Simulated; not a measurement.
# CH2Li (doublet): wB97M-V, B2PLYP over a scan of the distance C1–H3, 6-31G

Aim: run CH2Li (doublet) with these functionals over a scan of the distance C1–H3, and hold them against the top wave-function level at the same points.

Computed with an electronic-structure code, Gaussian basis. Level: 6-31G, all electrons in the functionals, frozen cores in the correlation of double hybrids and RPA.

Plan: wB97M-V, B2PLYP, at 0.885 Å; 0.991 Å; 1.100 Å; 1.226 Å; 1.323 Å; 1.555 Å; 1.733 Å; 2.063 Å; 2.447 Å; 2.931 Å; 3.731 Å.

40 further runs of the same task are left out: 22 for a known fault of the program, 17 that didn't finish, 1 set aside as unsound or not needed.

## (1) The geometry

The geometry derives from a PBE0/def2-TZVP stationary point (not a proven minimum). One bond is set to the value named and the two fragments are kept rigid.

4 atoms, charge 0, spin multiplicity 2.

Atoms are counted from 1 here; the program's logs count them from 0.

Bond lengths: C1–Li2 1.909 Å, C1–H3 1.100 Å, C1–H4 1.100 Å. Angles: Li2–C1–H3 127.2°, Li2–C1–H4 127.2°, H3–C1–H4 105.6°.

As a file:

```xyz
4
charge 0, multiplicity 2
C     0.0000    0.0000    0.5680
Li    0.0000    0.0000   -1.3410
H     0.0000    0.8762    1.2331
H     0.0000   -0.8762    1.2331
```

No dispersion term is added; wB97M-V holds VV10 nonlocal correlation.

The geometry shown and the zero of energy belong to the point 1.100 Å. The yardstick, FCI, and other wave-function levels (R restricted, U unrestricted, valence and pair active spaces) come from earlier runs.

## (2) wB97M-V, 0.885 Å

The input, in.yaml:

```yaml
crystal:
  periodic: [false, false, false]
  atoms:
    - {symbol: C, position_ang: [0.000000, 0.008232, 0.574259]}
    - {symbol: Li, position_ang: [0.000000, 0.008232, -1.334756]}
    - {symbol: H, position_ang: [0.000000, 0.713155, 1.109336]}
    - {symbol: H, position_ang: [0.000000, -0.867928, 1.239314]}
basis:
  gaussian: {orbitals: 6-31G}
magnetization: {spin_polarized: true, initial_magnetization: 1}
hamiltonian: {xc: {name: wB97M-V}}
output: {forces: true, orbitals: {seedname: orbitals}}
```

The run is started by

```
$ dft run in.yaml --threads 1 --pin off --events-out ev --progress --plain --max-ram 2393MiB
```

The program printed, cut to the lines that bear on the results:

```text
Functional definition: wB97M-V
  name "wB97M-V"
  cite "Mardirossian & Head-Gordon, J. Chem. Phys. 144, 214110 (2016) doi:10.1063/1.4952647"
  cite "Becke, J. Chem. Phys. 107, 8554 (1997) doi:10.1063/1.475007"
  cite "Vydrov & Van Voorhis, J. Chem. Phys. 133, 244103 (2010) doi:10.1063/1.3521275"
  # Of w^i u^j: cxij and so on, Table III.
[...]
  gx(w, u) = 1 - cx + cx01*u + cx10*w
  gss(w, u) = css00 + css04*u^4 + css10*w + css20*w^2 + css43*w^4*u^3
  gos(w, u) = cos00 + cos10*w + (cos20 + cos21*u)*w^2 + (cos60 + cos61*u)*w^6
[...]
      + integral(e_c_pw_mod_opposite_spin*gos(b97_w_opposite, b97_u_opposite)) + vv10(b, c)
317 factors; integrals over basis functions are off by at most 2.7e-4 eV
125 factors; integrals over basis functions are off by at most 2.5e-5 eV
[...]
mean field -1269.09537911 eV, -46.6383949585 hartree, gradient 7.3e-5 eV, S^2 0.753328; 0 other end points of the search recorded, 0 dependent functions left out
[...]
reference -1269.09542541 eV, -46.6383966600 hartree; 6, 5 occupied and 16, 17 virtual orbitals, 317 factors
Total energy: -1269.09542541 eV, -46.6383966600 hartree
Atom 0 at     0.000000     0.008232     0.574259 Å, force     0.000000   -10.827890    -7.775703 eV/Å
Atom 1 at     0.000000     0.008232    -1.334756 Å, force     0.000000    -0.069085    -0.059042 eV/Å
Atom 2 at     0.000000     0.713155     1.109336 Å, force    -0.000000    11.267691     8.082378 eV/Å
Atom 3 at     0.000000    -0.867928     1.239314 Å, force    -0.000000    -0.370716    -0.247633 eV/Å
Dipole moment:    -0.000000     0.036490    -0.929929 e Å
```

Run time: 3.7 s. Hardware: 1 thread of Arm Neoverse V1, shared host.

From the report: ⟨S²⟩ of the determinant 0.753 (pure doublet: 0.75).

## (3) wB97M-V, 0.991 Å

The input, in.yaml:

```yaml
crystal:
  periodic: [false, false, false]
  atoms:
    - {symbol: C, position_ang: [0.000000, 0.004173, 0.571178]}
    - {symbol: Li, position_ang: [0.000000, 0.004173, -1.337837]}
    - {symbol: H, position_ang: [0.000000, 0.793528, 1.170343]}
    - {symbol: H, position_ang: [0.000000, -0.871987, 1.236233]}
basis:
  gaussian: {orbitals: 6-31G}
magnetization: {spin_polarized: true, initial_magnetization: 1}
hamiltonian: {xc: {name: wB97M-V}}
output: {orbitals: {seedname: orbitals}}
```

Launched as before.

The program printed, cut to the lines that bear on the results:

```text
Functional definition: wB97M-V
  name "wB97M-V"
  cite "Mardirossian & Head-Gordon, J. Chem. Phys. 144, 214110 (2016) doi:10.1063/1.4952647"
  cite "Becke, J. Chem. Phys. 107, 8554 (1997) doi:10.1063/1.475007"
  cite "Vydrov & Van Voorhis, J. Chem. Phys. 133, 244103 (2010) doi:10.1063/1.3521275"
  # Of w^i u^j: cxij and so on, Table III.
[...]
  gx(w, u) = 1 - cx + cx01*u + cx10*w
[...]
317 factors; integrals over basis functions are off by at most 2.7e-4 eV
125 factors; integrals over basis functions are off by at most 2.5e-5 eV
[...]
mean field -1270.05374323 eV, -46.6736141903 hartree, gradient 5.7e-5 eV, S^2 0.753327; 0 other end points of the search recorded, 0 dependent functions left out
reference -1270.05379063 eV, -46.6736159324 hartree; 6, 5 occupied and 16, 17 virtual orbitals, 317 factors
Total energy: -1270.05379063 eV, -46.6736159324 hartree
```

Wall time 3 s (1 thread of Arm Neoverse V1, shared host).

From the report: ⟨S²⟩ of the determinant 0.753 (pure doublet: 0.75).

## (4) wB97M-V, 1.100 Å

The input, in.yaml:

```yaml
crystal:
  periodic: [false, false, false]
  atoms:
    - {symbol: C, position_ang: [0.000000, 0.000000, 0.568010]}
    - {symbol: Li, position_ang: [0.000000, 0.000000, -1.341005]}
    - {symbol: H, position_ang: [0.000000, 0.876160, 1.233065]}
    - {symbol: H, position_ang: [0.000000, -0.876160, 1.233065]}
basis:
  gaussian: {orbitals: 6-31G}
magnetization: {spin_polarized: true, initial_magnetization: 1}
hamiltonian: {xc: {name: wB97M-V}}
output: {forces: true, orbitals: {seedname: orbitals}}
```

Same command.

The program printed:

```text
Functional definition: wB97M-V
  name "wB97M-V"
  cite "Mardirossian & Head-Gordon, J. Chem. Phys. 144, 214110 (2016) doi:10.1063/1.4952647"
  cite "Becke, J. Chem. Phys. 107, 8554 (1997) doi:10.1063/1.475007"
  cite "Vydrov & Van Voorhis, J. Chem. Phys. 133, 244103 (2010) doi:10.1063/1.3521275"
  # Of w^i u^j: cxij and so on, Table III.
  parameter omega = 0.3/bohr
  parameter cx = 0.15
  parameter cx01 = 1.007
  parameter cx10 = 0.259
  parameter css00 = 0.443
  parameter css04 = -1.437
  parameter css10 = -4.535
  parameter css20 = -3.390
  parameter css43 = 4.278
  parameter cos00 = 1.000
  parameter cos10 = 1.358
  parameter cos20 = 2.924
  parameter cos21 = -8.812
  parameter cos60 = -1.390
  parameter cos61 = 9.142
  parameter b = 6.0
  parameter c = 0.01
  gx(w, u) = 1 - cx + cx01*u + cx10*w
  gss(w, u) = css00 + css04*u^4 + css10*w + css20*w^2 + css43*w^4*u^3
  gos(w, u) = cos00 + cos10*w + (cos20 + cos21*u)*w^2 + (cos60 + cos61*u)*w^6
  exchange = spin_sum(e_x_unif_sr(omega)*gx(b97_w, b97_u_x)) + cx*exact_x_sr(omega) + exact_x_lr(omega)
  correlation = spin_sum(e_c_pw_mod_same_spin*gss(b97_w, b97_u_same))
      + integral(e_c_pw_mod_opposite_spin*gos(b97_w_opposite, b97_u_opposite)) + vv10(b, c)
317 factors; integrals over basis functions are off by at most 2.7e-4 eV
125 factors; integrals over basis functions are off by at most 2.5e-5 eV
mean field evaluation 1: about -1267.8478 eV, gradient 2.0e1 eV
mean field evaluation 2: about -1268.8278 eV, gradient 1.6e1 eV
mean field evaluation 4: about -1270.3061 eV, gradient 5.6e-1 eV
mean field evaluation 8: about -1270.3103 eV, gradient 4.5e-2 eV
mean field evaluation 16: about -1270.3104 eV, gradient 4.3e-5 eV
mean field -1270.31041021 eV, -46.6830465279 hartree, gradient 4.3e-5 eV, S^2 0.753412; 0 other end points of the search recorded, 0 dependent functions left out
the calculation of the forces begins
reference -1270.31045882 eV, -46.6830483142 hartree; 6, 5 occupied and 16, 17 virtual orbitals, 317 factors
Total energy: -1270.31045882 eV, -46.6830483142 hartree
Atom 0 at     0.000000     0.000000     0.568010 Å, force     0.000000     0.000000     0.074030 eV/Å
Atom 1 at     0.000000     0.000000    -1.341005 Å, force    -0.000000    -0.000000    -0.026225 eV/Å
Atom 2 at     0.000000     0.876160     1.233065 Å, force     0.000000     0.196694    -0.023903 eV/Å
Atom 3 at     0.000000    -0.876160     1.233065 Å, force    -0.000000    -0.196694    -0.023903 eV/Å
Dipole moment:    -0.000000     0.000000    -0.971145 e Å
```

Wall time 3.7 s (1 thread of Arm Neoverse V1, shared host).

From the report: ⟨S²⟩ of the determinant 0.753 (pure doublet: 0.75).

## (5) wB97M-V, 1.226 Å

The input, in.yaml:

```yaml
crystal:
  periodic: [false, false, false]
  atoms:
    - {symbol: C, position_ang: [0.000000, -0.004825, 0.564348]}
    - {symbol: Li, position_ang: [0.000000, -0.004825, -1.344667]}
    - {symbol: H, position_ang: [0.000000, 0.971713, 1.305596]}
    - {symbol: H, position_ang: [0.000000, -0.880985, 1.229403]}
basis:
  gaussian: {orbitals: 6-31G}
magnetization: {spin_polarized: true, initial_magnetization: 1}
hamiltonian: {xc: {name: wB97M-V}}
output: {forces: true, orbitals: {seedname: orbitals}}
```

Launched as before.

The program printed:

```text
Functional definition: wB97M-V
  name "wB97M-V"
  cite "Mardirossian & Head-Gordon, J. Chem. Phys. 144, 214110 (2016) doi:10.1063/1.4952647"
  cite "Becke, J. Chem. Phys. 107, 8554 (1997) doi:10.1063/1.475007"
  cite "Vydrov & Van Voorhis, J. Chem. Phys. 133, 244103 (2010) doi:10.1063/1.3521275"
  # Of w^i u^j: cxij and so on, Table III.
  parameter omega = 0.3/bohr
  parameter cx = 0.15
  parameter cx01 = 1.007
  parameter cx10 = 0.259
  parameter css00 = 0.443
  parameter css04 = -1.437
  parameter css10 = -4.535
  parameter css20 = -3.390
  parameter css43 = 4.278
  parameter cos00 = 1.000
  parameter cos10 = 1.358
  parameter cos20 = 2.924
  parameter cos21 = -8.812
  parameter cos60 = -1.390
  parameter cos61 = 9.142
  parameter b = 6.0
  parameter c = 0.01
  gx(w, u) = 1 - cx + cx01*u + cx10*w
  gss(w, u) = css00 + css04*u^4 + css10*w + css20*w^2 + css43*w^4*u^3
  gos(w, u) = cos00 + cos10*w + (cos20 + cos21*u)*w^2 + (cos60 + cos61*u)*w^6
  exchange = spin_sum(e_x_unif_sr(omega)*gx(b97_w, b97_u_x)) + cx*exact_x_sr(omega) + exact_x_lr(omega)
  correlation = spin_sum(e_c_pw_mod_same_spin*gss(b97_w, b97_u_same))
      + integral(e_c_pw_mod_opposite_spin*gos(b97_w_opposite, b97_u_opposite)) + vv10(b, c)
317 factors; integrals over basis functions are off by at most 2.8e-4 eV
125 factors; integrals over basis functions are off by at most 2.5e-5 eV
mean field evaluation 1: about -1267.8542 eV, gradient 1.9e1 eV
mean field evaluation 2: about -1268.7083 eV, gradient 1.6e1 eV
mean field evaluation 4: about -1270.1208 eV, gradient 5.4e-1 eV
mean field evaluation 8: about -1270.1246 eV, gradient 5.0e-2 eV
mean field evaluation 16: about -1270.1247 eV, gradient 3.7e-5 eV
mean field -1270.12467106 eV, -46.6762207400 hartree, gradient 3.7e-5 eV, S^2 0.753705; 0 other end points of the search recorded, 0 dependent functions left out
the calculation of the forces begins
reference -1270.12472089 eV, -46.6762225711 hartree; 6, 5 occupied and 16, 17 virtual orbitals, 317 factors
Total energy: -1270.12472089 eV, -46.6762225711 hartree
Atom 0 at     0.000000    -0.004825     0.564348 Å, force    -0.000000     2.174826     1.557200 eV/Å
Atom 1 at     0.000000    -0.004825    -1.344667 Å, force     0.000000     0.050723    -0.005778 eV/Å
Atom 2 at     0.000000     0.971713     1.305596 Å, force     0.000000    -2.147852    -1.673175 eV/Å
Atom 3 at     0.000000    -0.880985     1.229403 Å, force    -0.000000    -0.077697     0.121753 eV/Å
Dipole moment:     0.000000    -0.035183    -1.005201 e Å
```

Wall time 3.4 s (1 thread of Arm Neoverse V1, shared host).

From the report: ⟨S²⟩ of the determinant 0.754 (pure doublet: 0.75).

From 1.100 Å: +4.3 kcal/mol.

## (6) wB97M-V, 1.323 Å

The input, in.yaml:

```yaml
crystal:
  periodic: [false, false, false]
  atoms:
    - {symbol: C, position_ang: [0.000000, -0.008539, 0.561528]}
    - {symbol: Li, position_ang: [0.000000, -0.008539, -1.347487]}
    - {symbol: H, position_ang: [0.000000, 1.045262, 1.361423]}
    - {symbol: H, position_ang: [0.000000, -0.884699, 1.226583]}
basis:
  gaussian: {orbitals: 6-31G}
magnetization: {spin_polarized: true, initial_magnetization: 1}
hamiltonian: {xc: {name: wB97M-V}}
output: {orbitals: {seedname: orbitals}}
```

Same command.

The program printed, cut to the lines that bear on the results:

```text
Functional definition: wB97M-V
  name "wB97M-V"
  cite "Mardirossian & Head-Gordon, J. Chem. Phys. 144, 214110 (2016) doi:10.1063/1.4952647"
  cite "Becke, J. Chem. Phys. 107, 8554 (1997) doi:10.1063/1.475007"
  cite "Vydrov & Van Voorhis, J. Chem. Phys. 133, 244103 (2010) doi:10.1063/1.3521275"
  # Of w^i u^j: cxij and so on, Table III.
[...]
  gx(w, u) = 1 - cx + cx01*u + cx10*w
[...]
317 factors; integrals over basis functions are off by at most 2.8e-4 eV
125 factors; integrals over basis functions are off by at most 2.5e-5 eV
[...]
mean field -1269.80374692 eV, -46.6644269956 hartree, gradient 5.3e-5 eV, S^2 0.754203; 0 other end points of the search recorded, 0 dependent functions left out
reference -1269.80379761 eV, -46.6644288584 hartree; 6, 5 occupied and 16, 17 virtual orbitals, 317 factors
Total energy: -1269.80379761 eV, -46.6644288584 hartree
```

Run time: 3.2 s. Hardware: 1 thread of Arm Neoverse V1, shared host.

From the report: ⟨S²⟩ of the determinant 0.754 (pure doublet: 0.75).

From 1.100 Å: +11.7 kcal/mol.

## (7) wB97M-V, 1.555 Å

The input, in.yaml:

```yaml
crystal:
  periodic: [false, false, false]
  atoms:
    - {symbol: C, position_ang: [0.000000, -0.017423, 0.554785]}
    - {symbol: Li, position_ang: [0.000000, -0.017423, -1.354230]}
    - {symbol: H, position_ang: [0.000000, 1.221172, 1.494949]}
    - {symbol: H, position_ang: [0.000000, -0.893583, 1.219840]}
basis:
  gaussian: {orbitals: 6-31G}
magnetization: {spin_polarized: true, initial_magnetization: 1}
hamiltonian: {xc: {name: wB97M-V}}
output: {orbitals: {seedname: orbitals}}
```

The command is unchanged.

The program printed, cut to the lines that bear on the results:

```text
Functional definition: wB97M-V
  name "wB97M-V"
  cite "Mardirossian & Head-Gordon, J. Chem. Phys. 144, 214110 (2016) doi:10.1063/1.4952647"
  cite "Becke, J. Chem. Phys. 107, 8554 (1997) doi:10.1063/1.475007"
  cite "Vydrov & Van Voorhis, J. Chem. Phys. 133, 244103 (2010) doi:10.1063/1.3521275"
  # Of w^i u^j: cxij and so on, Table III.
[...]
  gx(w, u) = 1 - cx + cx01*u + cx10*w
[...]
317 factors; integrals over basis functions are off by at most 2.7e-4 eV
125 factors; integrals over basis functions are off by at most 3.1e-5 eV
[...]
mean field -1268.82020712 eV, -46.6282825743 hartree, gradient 4.8e-5 eV, S^2 0.758101; 0 other end points of the search recorded, 0 dependent functions left out
reference -1268.82025917 eV, -46.6282844872 hartree; 6, 5 occupied and 16, 17 virtual orbitals, 317 factors
Total energy: -1268.82025917 eV, -46.6282844872 hartree
```

Wall time 3.3 s (1 thread of Arm Neoverse V1, shared host).

From the report: ⟨S²⟩ of the determinant 0.758 (pure doublet: 0.75).

From 1.100 Å: +34.4 kcal/mol.

[end of part 1 of 3]
